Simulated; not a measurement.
# MgNH (triplet): the correlation ladder at angle Mg2–N1–H3 = 107.3°, 6-31G, part 2 of 2

Gaussian basis; 6-31G, core rule «outside noble gas», up to 6 orbitals frozen. The steps go on from the part before.

## (11) CASSCF and MRCISD+Q, 4 electrons in 4 orbitals

in.yaml reads:

```yaml
crystal:
  periodic: [false, false, false]
  atoms:
    - {symbol: N, position_ang: [-0.704780, 0.000000, 0.915942]}
    - {symbol: Mg, position_ang: [0.410534, 0.000000, -0.599600]}
    - {symbol: H, position_ang: [-0.105544, 0.000000, 1.730213]}
basis:
  gaussian: {orbitals: 6-31G}
magnetization: {spin_polarized: false, initial_magnetization: 2}
correlation: {method: fic_mrcisd_q, electrons: outside_noble_gas, active_space: {window: {electrons: 4, orbitals: 4}}}
```

The run is started by

```console
$ dft run in.yaml --threads 1 --pin off --events-out ev --progress --plain --max-ram 2393MiB
```

Standard output (excerpt; [...] marks lines left out):

```text
Functional definition: HF
  name "HF"
  cite "Fock, Z. Phys. 61, 126 (1930) doi:10.1007/BF01340294"
  parent pbe
[...]
297 factors; integrals over basis functions are off by at most 2.9e-4 eV
[...]
mean field -6926.25188205 eV, -254.5350618833 hartree, gradient 3.5e-6 eV, S^2 2.000000; 7 other end points of the search recorded, 0 dependent functions left out
reference -6926.25188205 eV, -254.5350618833 hartree; 11, 9 occupied and 13, 15 virtual orbitals, 297 factors
state -6926.78722378 eV, -254.5547353288 hartree
contracted CI cycle   1: correlation 0.00000000 eV, 0.0000000000 hartree, residual 1.25e1 eV
contracted CI cycle   2: correlation -2.16504883 eV, -0.0795640771 hartree, residual 2.61e0 eV
contracted CI cycle   3: correlation -2.31747848 eV, -0.0851657634 hartree, residual 1.04e0 eV
contracted CI cycle   4: correlation -2.34733507 eV, -0.0862629727 hartree, residual 4.64e-1 eV
contracted CI cycle   5: correlation -2.35391577 eV, -0.0865048091 hartree, residual 2.47e-1 eV
contracted CI cycle   6: correlation -2.35572447 eV, -0.0865712775 hartree, residual 1.19e-1 eV
contracted CI cycle   7: correlation -2.35613406 eV, -0.0865863298 hartree, residual 6.12e-2 eV
contracted CI cycle   8: correlation -2.35623119 eV, -0.0865898992 hartree, residual 2.76e-2 eV
contracted CI cycle   9: correlation -2.35624905 eV, -0.0865905556 hartree, residual 1.10e-2 eV
contracted CI cycle  10: correlation -2.35625183 eV, -0.0865906578 hartree, residual 4.22e-3 eV
contracted CI cycle  11: correlation -2.35625222 eV, -0.0865906720 hartree, residual 1.60e-3 eV
contracted CI cycle  12: correlation -2.35625228 eV, -0.0865906742 hartree, residual 6.53e-4 eV
state -6926.78722378 eV, -254.5547353288 hartree; corrected -6929.29007133 eV, -254.6467132800 hartree
Total energy: -6929.29007133 eV, -254.6467132800 hartree
```

It took 0.81 s on 1 thread of Intel Xeon at 2.60GHz, shared host.

From the report: 18 determinants; active occupations 1.98, 1.00, 1.00, 0.02.

## (12) CASSCF and NEVPT2, 4 electrons in 4 orbitals

Edit in.yaml of step 11 so:

```diff
@@ -9,2 +9,2 @@
 magnetization: {spin_polarized: false, initial_magnetization: 2}
-correlation: {method: fic_mrcisd_q, electrons: outside_noble_gas, active_space: {window: {electrons: 4, orbitals: 4}}}
+correlation: {method: sc_nevpt2, electrons: outside_noble_gas, active_space: {window: {electrons: 4, orbitals: 4}}}
```

Launched as before.

Standard output:

```text
Functional definition: HF
  name "HF"
  cite "Fock, Z. Phys. 61, 126 (1930) doi:10.1007/BF01340294"
  parent pbe
  exchange = exact_x
  correlation = 0
297 factors; integrals over basis functions are off by at most 2.9e-4 eV
mean field evaluation 1: about -6924.7827 eV, gradient 1.9e1 eV
mean field evaluation 2: about -6924.8298 eV, gradient 1.9e1 eV
mean field evaluation 4: about -6926.1376 eV, gradient 3.6e0 eV
mean field evaluation 8: about -6926.2517 eV, gradient 1.1e-1 eV
mean field evaluation 16: about -6920.9410 eV, gradient 2.3e1 eV
mean field evaluation 32: about -6926.2519 eV, gradient 1.7e-4 eV
mean field evaluation 64: about -6926.1899 eV, gradient 2.3e0 eV
mean field -6926.25188205 eV, -254.5350618833 hartree, gradient 3.5e-6 eV, S^2 2.000000; 7 other end points of the search recorded, 0 dependent functions left out
reference -6926.25188205 eV, -254.5350618833 hartree; 11, 9 occupied and 13, 15 virtual orbitals, 297 factors
state -6926.78722378 eV, -254.5547353288 hartree
state -6926.78722378 eV, -254.5547353288 hartree; corrected -6928.86908282 eV, -254.6312422376 hartree
Total energy: -6928.86908282 eV, -254.6312422376 hartree
```

It took 0.48 s on 1 thread of Intel Xeon at 2.60GHz, shared host.

From the report: 18 determinants; active occupations 1.98, 1.00, 1.00, 0.02.

## (13) Full CI

Edit in.yaml of step 12 so:

```diff
@@ -9,2 +9,2 @@
 magnetization: {spin_polarized: false, initial_magnetization: 2}
-correlation: {method: sc_nevpt2, electrons: outside_noble_gas, active_space: {window: {electrons: 4, orbitals: 4}}}
+correlation: {method: fci, electrons: outside_noble_gas}
```

The command is unchanged.

Standard output (excerpt; [...] marks lines left out):

```text
Functional definition: HF
  name "HF"
  cite "Fock, Z. Phys. 61, 126 (1930) doi:10.1007/BF01340294"
  parent pbe
[...]
516 factors; integrals over basis functions are off by at most 2.6e-7 eV
[...]
mean field -6926.25208383 eV, -254.5350692983 hartree, gradient 3.5e-6 eV, S^2 2.000000; 7 other end points of the search recorded, 0 dependent functions left out
[...]
determinant -6926.25208383 eV, -254.5350692983 hartree, with singles and doubles -6929.22612042 eV, -254.6443631274 hartree
determinant -6925.77909750 eV, -254.5176873715 hartree, with singles and doubles -6928.69742318 eV, -254.6249338622 hartree
determinant -6926.25208383 eV, -254.5350692983 hartree, with singles and doubles -6929.23083331 eV, -254.6445363226 hartree
determinant -6925.77909750 eV, -254.5176873715 hartree, with singles and doubles -6928.70271346 eV, -254.6251282763 hartree
6 core orbitals not correlated: weight in the atoms' cores, before any rotation towards them, 1.000 or more for the frozen orbitals, at most 0.000 for the correlated occupied ones
reference -6926.25208383 eV, -254.5350692983 hartree; 5, 3 occupied and 13, 15 virtual orbitals, 516 factors
state -6929.32310371 eV, -254.6479271974 hartree
Total energy: -6929.32310371 eV, -254.6479271974 hartree
```

It took 21 s on 1 thread of Intel Xeon at 2.60GHz, shared host; peak memory 0.49 GiB.

From the report: 4,681,152 determinants, symmetry A''.

## (14) How many determinants matter

Natural occupations of the FCI state about the gap (report; correlated orbitals 1 to 10): 1.980, 1.963, 1.941, 0.996, 0.990, 0.033, 0.030, 0.022, 0.021, 0.008. The count of effectively unpaired electrons, Σ n²(2 − n)², is 2.03; a single determinant of this spin has 2.

## (15) All levels against the top one

The yardstick is full CI for this spin, exact in this basis with these frozen cores. Rows without a time come out of other runs: HF, MP2 and CCSD of CCSD(T), CCSDT of CCSDT(Q), CASSCF and MRCISD of the multireference runs.

Differences are taken before rounding.

| method | energy from the lowest ROHF (meV) | from FCI (meV) | time |
| --- | --- | --- | --- |
| ROHF | 0.0 | +3071.2 |  |
| UHF | -73.3 | +2997.9 |  |
| RMP2 | -2575.3 | +495.9 |  |
| UMP2 | -2602.3 | +468.9 |  |
| CISD | -2855.1 | +216.1 | 0.51 s |
| RCCSD | -2978.8 | +92.4 |  |
| UCCSD | -2983.4 | +87.9 |  |
| RCCSD(T) | -3048.6 | +22.6 | 1.3 s |
| UCCSD(T) | -3049.7 | +21.5 | 1.2 s |
| BCCD(T) | -3046.7 | +24.5 | 1.2 s |
| RCCSDT | -3063.6 | +7.6 |  |
| UCCSDT | -3064.3 | +6.9 |  |
| RCCSDT(Q) | -3071.1 | +0.1 | 3 s |
| UCCSDT(Q) | -3073.4 | -2.2 | 3.5 s |
| RCCSDTQ | -3071.3 | -0.1 | 27 s |
| UCCSDTQ | -3071.9 | -0.7 | 31 s |
| CASSCF pair | -535.3 | +2535.9 |  |
| NEVPT2 pair | -2617.2 | +454.0 | 0.48 s |
| MRCISD pair | -2891.6 | +179.6 |  |
| MRCISD+Q pair | -3038.2 | +33.0 | 0.81 s |
| FCI | -3071.2 | 0 | 21 s |

Among the levels timed on like hardware and quicker than the yardstick, those that no quicker one beats, quickest first: NEVPT2 pair (0.48 s, +454.0 meV); CISD (0.51 s, +216.1 meV); MRCISD+Q pair (0.81 s, +33.0 meV); BCCD(T) (1.2 s, +24.5 meV); UCCSD(T) (1.2 s, +21.5 meV); RCCSDT(Q) (3 s, +0.1 meV).

## (16) Outcome

The summary covers parts 1 to 2.

| quantity | value |
| --- | --- |
| FCI from the ROHF energy | -3.0712 eV |
| RMP2 from FCI | +495.9 meV |
| UMP2 from FCI | +468.9 meV |
| RCCSD from FCI | +92.4 meV |
| RCCSD(T) from FCI | +22.6 meV |
| UCCSD(T) from FCI | +21.5 meV |
| RCCSDT(Q) from FCI | +0.1 meV |
| UCCSDT(Q) from FCI | -2.2 meV |
| NEVPT2 pair from FCI | +454.0 meV |
| MRCISD+Q pair from FCI | +33.0 meV |
| levels within 1 kcal/mol (43 meV) | RCCSD(T), UCCSD(T), BCCD(T), RCCSDT, UCCSDT, RCCSDT(Q), UCCSDT(Q), RCCSDTQ, UCCSDTQ, MRCISD+Q pair |
| T1 diagnostic | 0.043 |
| effectively unpaired electrons | 2.03 |

**Reading.** RCCSD(T) misses by +22.6 meV, 0.7 % of the correlation energy. UCCSDT(Q) falls below full CI: unrestricted runs freeze a spin-polarised core, another one than full CI's, and coupled cluster isn't variational. The occupations are near whole numbers, but T1 = 0.043 shows that the orbitals relax strongly. Of the multireference levels listed MRCISD+Q pair comes nearest in total energy (+33.0 meV), which doesn't show that its space is the better one. These misses are within one basis, not against nature; the frozen cores of restricted and unrestricted runs differ, which can shift their rows.

Levels on UHF freeze UHF's core orbitals, full CI those of ROHF, so the U rows can settle a little off it for that reason alone.

With open shells the CI space here admits some triples and quadruples, so it is larger than plain CISD.

For cost: RCCSDT(Q) gets within 0.1 meV in 3 s, where FCI took 21 s; the quickest level in the cost chart, NEVPT2 pair, takes 0.48 s and misses by 454.0 meV.
